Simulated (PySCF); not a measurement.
F2, triplet, at the geometry of the source list (a higher spin typed on purpose: for a closed-shell molecule this is an excited state); B3LYP/def2-SVP in PySCF.

Input for PySCF:
```python
from pyscf import gto, scf, dft

mol = gto.Mole()
mol.atom = '''
    F     0.70100000    0.00000000    0.00000000
    F    -0.70100000    0.00000000    0.00000000
'''
mol.basis = 'def2-svp'
mol.spin = 2
mol.verbose = 4
mol.build()

mf = dft.UKS(mol)
mf.xc = 'b3lyp'
mf.diis_space = 2
mf.kernel()
```

The log (banner, timings and long lists left out):

```
PySCF version 2.14.0

[INPUT] verbose = 4
[INPUT] num. atoms = 2
[INPUT] num. electrons = 18
[INPUT] charge = 0
[INPUT] spin (= nelec alpha-beta = 2S) = 2
[INPUT] symmetry False subgroup None
[INPUT] Mole.unit = angstrom
[INPUT] Symbol           X                Y                Z      unit          X                Y                Z       unit  Magmom
[INPUT]  1 F      0.701000000000   0.000000000000   0.000000000000 AA    1.324698013320   0.000000000000   0.000000000000 Bohr   0.0
[INPUT]  2 F     -0.701000000000   0.000000000000   0.000000000000 AA   -1.324698013320   0.000000000000   0.000000000000 Bohr   0.0

nuclear repulsion = 30.5730057664194
number of shells = 12
number of NR pGTOs = 48
number of NR cGTOs = 28
basis = def2-svp
ecp = {}

******** <class 'pyscf.dft.uks.UKS'> ********
method = UKS
initial guess = minao
damping factor = 0
level_shift factor = 0
DIIS = <class 'pyscf.scf.diis.CDIIS'>
diis_start_cycle = 1
diis_space = 2
diis_damp = 0
SCF conv_tol = 1e-09
SCF conv_tol_grad = None
SCF max_cycles = 50
direct_scf = True
direct_scf_tol = 1e-13
number electrons alpha = 10  beta = 8
XC library pyscf.dft.libxc version 7.1.2
    S. Lehtola, C. Steigemann, M. J. T. Oliveira, and M. A. L. Marques,  SoftwareX 7, 1–5 (2018)
XC functionals = b3lyp
    P. J. Stephens, F. J. Devlin, C. F. Chabalowski, and M. J. Frisch,  J. Phys. Chem. 98, 11623 (1994)
radial grids:
    Treutler-Ahlrichs [JCP 102, 346 (1995); DOI:10.1063/1.469408] (M4) radial grids

becke partition: Becke, JCP 88, 2547 (1988); DOI:10.1063/1.454033
pruning grids: <function nwchem_prune>
grids dens level: 3
symmetrized grids: False
atomic radii adjust function: <function treutler_atomic_radii_adjust>
small_rho_cutoff = 0
Set gradient conv threshold to 3.16228e-05
tot grids = 28528
init E= -199.37516925099

cycle= 1 E= -199.21903287041  delta_E= 0.156  |g|= 0.15  |ddm|= 1.18
cycle= 2 E= -199.225996394898  delta_E= -0.00696  |g|= 0.0763  |ddm|= 0.14
cycle= 3 E= -199.227713195174  delta_E= -0.00172  |g|= 0.0218  |ddm|= 0.0678
cycle= 4 E= -199.227875246636  delta_E= -0.000162  |g|= 0.00453  |ddm|= 0.0161
cycle= 5 E= -199.227882292521  delta_E= -7.05e-06  |g|= 0.00107  |ddm|= 0.00419
cycle= 6 E= -199.227882742609  delta_E= -4.5e-07  |g|= 0.000297  |ddm|= 0.000777
cycle= 7 E= -199.227882776398  delta_E= -3.38e-08  |g|= 0.000137  |ddm|= 0.00028
cycle= 8 E= -199.22788278243  delta_E= -6.03e-09  |g|= 5.5e-05  |ddm|= 0.000143
cycle= 9 E= -199.227882783501  delta_E= -1.07e-09  |g|= 1.08e-05  |ddm|= 4.13e-05
cycle= 10 E= -199.227882783554  delta_E= -5.23e-11  |g|= 2.7e-06  |ddm|= 1.14e-05
Extra cycle  E= -199.227882783557  delta_E= -3.75e-12  |g|= 1.15e-06  |ddm|= 2.71e-06
converged SCF energy = -199.227882783557  <S^2> = 2.0052575  2S+1 = 3.0035029
```
